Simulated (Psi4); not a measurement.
# wB97X-V/6-311+G(d,p) run of PF3 (SMILES FP(F)F)

Aim: the energy change on altering one bond length of PF3 at wB97X-V/6-311+G**, from 2 runs. 

Program for the calculation: Psi4 1.11.

1 further run of the same task is left out (set aside as unsound or not needed).

**The experiment to reproduce.**

From NIST CCCBDB, for the gas: dipole moment 1.03 D.

The results are compared with them further down.

### 1 The molecule

PF3: 4 atoms, total charge 0, spin state singlet. As SMILES, `FP(F)F`. The shape is that of a PBE0-D4/def2-TZVP optimisation.

Bond lengths: F1–P2 1.572 Å, P2–F3 1.572 Å, P2–F4 1.572 Å. Angles: F1–P2–F3 97.6°, F1–P2–F4 97.6°, F3–P2–F4 97.6°.

### 2 A single-point energy at wB97X-V/6-311+G(d,p)

Input file job.json:

```json
{
 "schema_name": "qcschema_input",
 "schema_version": 1,
 "molecule": {
  "schema_name": "qcschema_molecule",
  "schema_version": 2,
  "symbols": ["F", "P", "F", "F"],
  "geometry": [1.57678748, -1.25326637, 1.6525655, -0.56219352, 0.59450784, 0.74133956, -2.00670017, -1.31619425, -1.01459396, 0.99210622, 1.97514175, -1.37950007],
  "molecular_charge": 0,
  "molecular_multiplicity": 1,
  "fix_symmetry": "c1",
  "fix_com": true,
  "fix_orientation": true
 },
 "driver": "energy",
 "model": {
  "method": "wb97x-v",
  "basis": "6-311+G**"
 },
 "keywords": {
  "reference": "rks",
  "puream": true,
  "e_convergence": 1e-09,
  "d_convergence": 1e-08,
  "scf_type": "pk",
  "dft_radial_points": 99,
  "dft_spherical_points": 590
 }
}
```

Started as:

```sh
$ psi4 --qcschema job.json -n 1 --memory 1600MB
```

stdout:

```text
[...]
  Running in c1 symmetry.
[...]
  Nuclear repulsion =  190.762092295132391
[...]
  Multiplicity = 1
[...]
  Nalpha       = 21
  Nbeta        = 21
[...]
    Number of basis functions: 96
[...]
   @RKS iter   1:  -640.81312208547411   -3.18276e-01   6.10289e-03 DIIS/ADIIS
[...]
   @RKS iter  11:  -640.90883254109906   -2.61480e-12   1.67778e-09 DIIS
[...]
    Orbital Energies [Eh]
    ---------------------
    Doubly Occupied:
       1A    -77.243346     2A    -24.806740     3A    -24.806730
       4A    -24.806715     5A     -6.819987     6A     -4.975055
       7A     -4.975055     8A     -4.966557     9A     -1.431879
      10A     -1.375487    11A     -1.375465    12A     -0.813051
      13A     -0.692756    14A     -0.692750    15A     -0.664304
      16A     -0.617601    17A     -0.617596    18A     -0.575060
      19A     -0.575050    20A     -0.560273    21A     -0.437709
[...]
  @RKS Final Energy:  -640.90883254109906
   => Energetics <=
    Nuclear Repulsion Energy =            190.7620922951323905
    One-Electron Energy =               -1268.3869148079202205
    Two-Electron Energy =                 476.8248189124967666
    DFT Exchange-Correlation Energy =     -40.2836046243230186
    Empirical Dispersion Energy =           0.0000000000000000
    VV10 Nonlocal Energy =                  0.1747756835151652
    Total Energy =                       -640.9088325410990592
[...]
 Multipole Moments:
 ------------------------------------------------------------------------------------
     Multipole            Electronic (a.u.)      Nuclear  (a.u.)        Total (a.u.)
 ------------------------------------------------------------------------------------
 L = 1.  Multiply by 2.5417464519 to convert [e a0] to [Debye]
 Dipole X            :          3.0991086           -3.3731610           -0.2740524
 Dipole Y            :         -3.2787997            3.5687478            0.2899480
 Dipole Z            :         -4.0847142            4.4463366            0.3616224
 Magnitude           :                                                    0.5384658
[...]
```

The result, in JSON:

```text
{
 "driver": "energy",
 "model": {
  "method": "wb97x-v",
  "basis": "6-311+G**"
 },
 "success": true,
 "return_result": -640.9088325410991,
 "properties": {
  "calcinfo_nbasis": 96,
  "calcinfo_nmo": 96,
  "calcinfo_nalpha": 21,
  "calcinfo_nbeta": 21,
  "calcinfo_natom": 4,
  "nuclear_repulsion_energy": 190.7620922951324,
  "return_energy": -640.9088325410991,
  "scf_one_electron_energy": -1268.3869148079202,
  "scf_two_electron_energy": 476.82481891249677,
  "scf_vv10_energy": 0.1747756835151652,
  "scf_xc_energy": -40.28360462432302,
  "scf_dipole_moment": [-0.27405242507392424, 0.2899480371476857, 0.36162241920578886],
  "scf_total_energy": -640.9088325410991,
  "scf_iterations": 11
 }
}
```

It took 25 s on 1 thread of Intel Xeon 6975P-C (Granite Rapids), shared host; peak memory 0.94 GiB.

### 3 The distorted shape at the same level

Input file f3p.xyz:

```xyz
4
F3P
F      0.423128    -1.028519     1.435680
P     -0.708772    -0.050719     0.953480
F     -1.473172    -1.061819     0.024280
F      0.525000     1.045200    -0.730000
```

Input file run.py:

```python
import psi4

psi4.set_memory(1600000000)
psi4.set_num_threads(1)
psi4.core.set_output_file('output.dat', False)

with open('f3p.xyz') as f:
    atoms = ''.join(f.readlines()[2:])
geom = psi4.geometry('0 1\n' + atoms + 'symmetry c1\nno_reorient\nno_com')

psi4.set_options({
    'basis': '6-311+G**',
    'puream': True,
    'e_convergence': 1e-09,
    'd_convergence': 1e-08,
    'scf_type': 'pk',
    'dft_radial_points': 99,
    'dft_spherical_points': 590,
})

E, wfn = psi4.energy('wb97x-v', return_wfn=True)
print('E =', round(E, 9))
```

Started as:

```sh
$ python run.py
```

output.dat:

```text
[...]
  Running in c1 symmetry.
[...]
  Nuclear repulsion =  167.921158378074722
[...]
  Multiplicity = 1
[...]
  Nalpha       = 21
  Nbeta        = 21
[...]
    Number of basis functions: 96
[...]
   @RKS iter   1:  -640.60986121889562   -6.37613e-01   7.58029e-03 DIIS/ADIIS
[...]
   @RKS iter  14:  -640.80827297714620   -1.35287e-11   4.85538e-09 DIIS
[...]
    Orbital Energies [Eh]
    ---------------------
    Doubly Occupied:
       1A    -77.308562     2A    -24.861653     3A    -24.861628
       4A    -24.676051     5A     -6.880851     6A     -5.035886
       7A     -5.034790     8A     -5.029259     9A     -1.462940
      10A     -1.423738    11A     -1.179365    12A     -0.846856
      13A     -0.726364    14A     -0.693232    15A     -0.684772
      16A     -0.636117    17A     -0.616961    18A     -0.558579
      19A     -0.442150    20A     -0.438458    21A     -0.434985
[...]
  @RKS Final Energy:  -640.80827297714620
   => Energetics <=
    Nuclear Repulsion Energy =            167.9211583780747219
    One-Electron Energy =               -1222.5911463581462613
    Two-Electron Energy =                 453.8161963749279835
    DFT Exchange-Correlation Energy =     -40.1309082203977638
    Empirical Dispersion Energy =           0.0000000000000000
    VV10 Nonlocal Energy =                  0.1764268483950972
    Total Energy =                       -640.8082729771460890
[...]
 Multipole Moments:
 ------------------------------------------------------------------------------------
     Multipole            Electronic (a.u.)      Nuclear  (a.u.)        Total (a.u.)
 ------------------------------------------------------------------------------------
 L = 1.  Multiply by 2.5417464519 to convert [e a0] to [Debye]
 Dipole X            :         27.8303826          -29.0204788           -1.1900961
 Dipole Y            :         18.6209372          -19.2128965           -0.5919593
 Dipole Z            :        -37.8289063           39.4420613            1.6131550
 Magnitude           :                                                    2.0902186
[...]
```

The script printed:

```text
E = -640.808272977
```

It took 30 s on 1 thread of Intel Xeon 6975P-C (Granite Rapids), shared host; peak memory 0.9 GiB.

### 4 What came out

Level: wB97X-V/6-311+G**.

```
                                                         quantity          value
                                        first shape: total energy  -640.90883 Eh
                                       first shape: dipole moment         1.37 D
                                         first shape: HOMO energy      -11.91 eV
                                         first shape: LUMO energy        1.35 eV
                                       first shape: HOMO–LUMO gap       13.26 eV
                                    distorted shape: total energy  -640.80827 Eh
                                   distorted shape: dipole moment         5.31 D
                                     distorted shape: HOMO energy      -11.84 eV
                                     distorted shape: LUMO energy       -1.97 eV
                                   distorted shape: HOMO–LUMO gap        9.87 eV
energy change with the P2–F4 bond stretched from 1.572 to 2.357 Å       2.736 eV
```

**Reading.** With the P2–F4 bond stretched from 1.572 to 2.357 Å the energy rises by 2.74 eV (63 kcal/mol). The first shape isn't relaxed at this level, so the change isn't measured from a minimum. Experiment gives 1.03 D for the dipole moment (NIST CCCBDB), so the computed value is 0.34 D (33 %) too high.
